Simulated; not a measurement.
Zinc-blende HgTe was calculated with r²SCAN50 (PAW).

Run with plane-wave cutoff 520 eV, 8×8×8 k mesh, Fermi–Dirac smearing 0.01 eV, scalar-relativistic PAW data made under PBE.

Computed at the level's own relaxed cell.

Task: What does this level give for the lattice parameter a, band gap and pressure derivative B′ of the bulk modulus?

Result: 
- lattice parameter a = 6.476 Å
- band gap = 1.92 eV (on the SCF k mesh)
- pressure derivative B′ of the bulk modulus = 4.9

Measured, for comparison: lattice constant a 6.46 Å (room temperature, no zero-point or thermal correction; as tabulated in Cava et al. (2013), arXiv:1302.1059). Computed (rounded) less measured: lattice constant a +0.2 %.

Spin–orbit coupling is not included; with these elements it can move the gap by several tenths of an eV or more.

Computed values are for the static lattice.

Cost on a shared machine: around 30 core-minutes (rough).
